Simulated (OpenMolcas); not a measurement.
**N12/aug-pcseg-1 (Cholesky decomposition) run of C3H6 (propene)**

What is the vertical ionisation energy of C3H6 (propene) at N12/aug-pcseg-1 (Cholesky decomposition)? 

The results are computed with OpenMolcas 26.06.

**The experiment to reproduce.**

NIST CCCBDB quotes, for the gas: dipole moment 0.36 D.

The results are compared with them further down.

## Step 1: Starting point

C3H6: 9 atoms, total charge 0, spin state singlet. As SMILES, `C=CC`. The coordinates come from a PBE0-D4/def2-TZVP relaxation.

Bond lengths: C1–C2 1.325 Å, C2–C3 1.490 Å, C1–H4 1.086 Å, C1–H5 1.084 Å, C2–H6 1.088 Å, C3–H7 1.095 Å, C3–H8 1.095 Å, C3–H9 1.092 Å. Some angles: C1–C2–C3 125.1°, C1–C2–H6 118.7°, C3–C2–H6 116.2°, C2–C1–H4 121.4°, C2–C1–H5 121.6°, C2–C3–H7 111.0°, C2–C3–H8 111.0°, C2–C3–H9 111.5°, H4–C1–H5 117.0°, H7–C3–H8 106.6°.

## Step 2: A single-point energy at N12/aug-pcseg-1 (Cholesky decomposition)

The input, input.xyz:

```xyz
9

C     -1.129400     0.554100    -0.580200
C      0.157600     0.266300    -0.447400
C      0.744900    -0.543600     0.656400
H     -1.864800     0.202700     0.137400
H     -1.495500     1.149800    -1.408200
H      0.857000     0.641500    -1.192300
H      1.261600    -1.425300     0.264300
H      1.490400     0.033400     1.212800
H     -0.021900    -0.879100     1.357300
```

The input, job.inp:

```
* C3H6 Kohn-Sham DFT
>>> EXPORT MOLCAS_PRINT=2
&GATEWAY
BasLib=$CurrDir
Coord=input.xyz
Basis=aug-pcseg-1
Group=NoSym
&SEWARD
Medium
&SCF
KSDFT=2
1.0 GGA_X_N12
1.0 GGA_C_N12
PrOrbitals=1 1
```

The basis set aug-pcseg-1 is read from a file made from the Basis Set Exchange's data (not shown).

On the command line:

```bash
$ export MOLCAS_MEM=1860
$ pymolcas job.inp > job.log
```

The log of the run:

```text
--- Start Module: gateway ---
[...]
--- Stop Module: gateway /rc=_RC_ALL_IS_WELL_ ---
--- Start Module: seward ---
[...]
      Basis functions          123
--- Stop Module: seward /rc=_RC_ALL_IS_WELL_ ---
[...]
--- Start Module: scf ---
[...]
       Convergence after  14 Iterations
[...]
::    Total KS-DFT energy                            -117.8623751883
[...]
      Total spin, S                                     0.0000000000
[...]
      Total electronic charge=   24.000000
      Total            charge=   -0.000000
[...]
      Dipole Moment (debye):
      Origin of the operator (angstrom)=   -0.0593    0.0724   -0.0970
                   X=  3.5753E-01               Y= -1.6774E-01               Z=  1.7197E-01           Total=  4.3074E-01
      Quadrupole Moment (debye*angstrom):
[...]
--- Stop Module: scf /rc=_RC_ALL_IS_WELL_ ---
[...]
```

Wall time 18 s (1 thread of Arm Neoverse V1, shared host); peak memory 0.092 GiB.

## Step 3: The doublet cation

input.xyz is that of step 2.

The input, job.input:

```
&GATEWAY
  BASLIB = $CurrDir
  COORD = input.xyz
  BASIS = aug-pcseg-1
  GROUP = NoSym

&SEWARD
  MEDIUM

&SCF
  UHF
  CHARGE = 1
  SPIN = 2
  KSDFT = 2
  1.0 GGA_X_N12
  1.0 GGA_C_N12
  PRORBITALS = 1 1
```

The basis set aug-pcseg-1 is read from a file made from the Basis Set Exchange's data (not shown).

On the command line:

```bash
$ export MOLCAS_MEM=1860
$ pymolcas job.input > job.log
```

The log of the run:

```text
--- Start Module: gateway ---
[...]
--- Stop Module: gateway /rc=_RC_ALL_IS_WELL_ ---
--- Start Module: seward ---
[...]
      Basis functions          123
--- Stop Module: seward /rc=_RC_ALL_IS_WELL_ ---
[...]
--- Start Module: scf ---
[...]
       Convergence after  17 Iterations
[...]
::    Total KS-DFT energy                            -117.5118143144
[...]
      Total spin, S                                     0.5010580110
[...]
      Total electronic charge=   23.000000
      Total            charge=    1.000000
[...]
      Dipole Moment (debye):
      Origin of the operator (angstrom)=   -0.0593    0.0724   -0.0970
                   X= -4.2958E-01               Y=  3.9546E-01               Z= -5.0458E-01           Total=  7.7171E-01
      Center of Charge (angstrom)
[...]
--- Stop Module: scf /rc=_RC_ALL_IS_WELL_ ---
[...]
```

Run time: 31 s. Hardware: 1 thread of Arm Neoverse V1, shared host; peak memory 0.092 GiB.

## Step 4: What came out

Level: N12/aug-pcseg-1 (Cholesky decomposition).

| quantity | value |
| --- | --- |
| singlet C3H6: total energy | -117.86238 Eh |
| singlet C3H6: dipole moment | 0.43 D |
| singlet C3H6: HOMO energy | -6.06 eV |
| singlet C3H6: LUMO energy | -0.88 eV |
| singlet C3H6: HOMO–LUMO gap | 5.18 eV |
| doublet cation: total energy | -117.51181 Eh |
| doublet cation: HOMO energy (highest over α and β) | -14.40 eV |
| doublet cation: LUMO energy (lowest over α and β) | -12.92 eV |
| doublet cation: ⟨S²⟩ | 0.752 |
| vertical ionisation energy (to the doublet cation) | 9.539 eV |

**Reading.** This program's gradients are faulty for this kind of reference, so any forces in the log (doublet cation) can't be trusted; the energy can. The vertical ionisation energy comes to 9.54 eV (220 kcal/mol). The negative HOMO energy of the first species, 6.06 eV, lies 3.47 eV below that difference. At N12/aug-pcseg-1: The measured dipole moment is 0.36 D (NIST CCCBDB); the computed value is 0.07 D (20 %) too high. Mulliken charges (doublet cation) run from -0.58 on C3 to +0.38 on H8; in a basis this large or diffuse they mean little.
